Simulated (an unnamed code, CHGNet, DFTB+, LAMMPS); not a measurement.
Ladder of methods for the lattice parameter c of 2H MoS2

Reference value: 12.294 Å (measured, 300 K, no zero-point or thermal correction; as tabulated in arXiv:1605.07067).

Question: What do REBO MoS.rebomos, DFTB cp2k-nonscc, CHGNet-r²SCAN, LDA, PBE, PBEsol, PBE-D3(BJ), rVV10, r²SCAN, r²SCAN-D4, HSE06-D3(BJ), PBE0-D4 give, and how far is each from the reference?

Answer: 
```json
[
 {"level (code)": "REBO MoS.rebomos (LAMMPS)", "value (Å)": "12.173", "difference (%)": "-0.98"},
 {"level (code)": "DFTB cp2k-nonscc (DFTB+)", "value (Å)": "13.254", "difference (%)": "+7.81"},
 {"level (code)": "CHGNet-r²SCAN", "value (Å)": "13.075", "difference (%)": "+6.35"},
 {"level (code)": "LDA (unnamed code)", "value (Å)": "12.077", "difference (%)": "-1.77"},
 {"level (code)": "PBE (unnamed code)", "value (Å)": "14.797", "difference (%)": "+20"},
 {"level (code)": "PBEsol (unnamed code)", "value (Å)": "12.578", "difference (%)": "+2.31"},
 {"level (code)": "PBE-D3(BJ) (unnamed code)", "value (Å)": "12.090", "difference (%)": "-1.66"},
 {"level (code)": "rVV10 (unnamed code)", "value (Å)": "12.422", "difference (%)": "+1.04"},
 {"level (code)": "r²SCAN (unnamed code)", "value (Å)": "12.986", "difference (%)": "+5.63"},
 {"level (code)": "r²SCAN-D4 (unnamed code)", "value (Å)": "12.489", "difference (%)": "+1.59"},
 {"level (code)": "HSE06-D3(BJ) (unnamed code)", "value (Å)": "11.904", "difference (%)": "-3.17"},
 {"level (code)": "PBE0-D4 (unnamed code)", "value (Å)": "12.132", "difference (%)": "-1.32"}
]
```

The reference is not for a static lattice or low temperature, so close values are not ranked against it. Off by more than 1.75 %, or 2.45 % on the side where a correction would as a rule narrow the miss (bounds picked here): PBE (+20 %), DFTB cp2k-nonscc (+7.81 %), CHGNet-r²SCAN (+6.35 %), r²SCAN (+5.63 %), HSE06-D3(BJ) (-3.17 %), PBEsol (+2.31 %).

The measured value isn't corrected to a static lattice, so vibrations enter the comparison. The crystal itself was run without spin with LDA, PBE, PBEsol, PBE-D3(BJ), r²SCAN; a magnetic state was not tried in these runs. DFTB cp2k-nonscc: this tight-binding set is not self-consistent in the charges, and it was run without a dispersion term, which matters for the spacing of layers. LDA: LDA has no dispersion term either, though it tends to give short spacings of layers, chains or molecules. PBE, r²SCAN: for a layered or molecular solid the relaxed cell lies over 5 % above the published volume, where the minimum can be shallow. PBE, PBEsol, r²SCAN: the cell comes from a level without a dispersion term, which matters for the spacing of layers, chains or molecules. Cutoffs and k meshes differ between the levels. The unnamed code's density-functional and Hartree–Fock values are scalar-relativistic unless marked +SOC, with PAW data made under PBE.

Empirical potentials (REBO MoS.rebomos) are fitted to chosen data: where that held the value shown, agreement is built in, and what lay outside the fit can be far off. Machine-learned potentials (CHGNet-r²SCAN) are trained on DFT data: a solid inside that data is no test of them.

Differences are worked out from the printed values.

The unnamed code is an electronic-structure program.
